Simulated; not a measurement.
Computed properties of C

C:
```xyz
4
Lattice="2.4558 0.0000 0.0000 -1.2279 2.1268 0.0000 0.0000 0.0000 7.0786" Properties=species:S:1:pos:R:3 pbc="T T T"
C      0.0000     0.0000     1.7696
C      0.0000     0.0000     5.3089
C      0.0000     1.4178     1.7696
C      1.2279     0.7089     5.3089
```

Space group P6_3/mmc (No. 194), graphite; conventional cell a = b = 2.4558 Å, c = 7.0786 Å, α = β = 90.00°, γ = 120.00°.

Method: plane-wave PAW r²SCAN. Geometry: relaxed at this level of theory. Other levels are named where they apply.

**Cell and energy**

| Property | Result |
|---|---|
| Volume per atom | 9.24 Å³ |
| Density | 2.16 g/cm³ |

**Electronic structure**

| Quantity | Value |
|---|---|
| Electronic character | no gap, with almost no states at the Fermi level (zero-gap or semimetallic) |
| Density of states at the Fermi level | 0.00 states/eV per atom (mean over ±0.08 eV) |

Measured values beside these (the calculation is for a static lattice, so differences also hold thermal and zero-point effects unless the basis says static lattice):

```tsv
quantity	measured	r²SCAN	basis and source
c (Å)	6.670	7.079	0 K or low temperature; as given in Kristian Berland, Øyvind Borck, Per Hyldgaard, Computer Physics Communications (2010), arXiv:1007.3305
```

Symmetry was held in the r²SCAN relaxation. A crystal of weakly bound layers computed without a dispersion correction: the cell and the soft elastic constants depend strongly on that.

Potentials: the later of the program's two PAW sets.
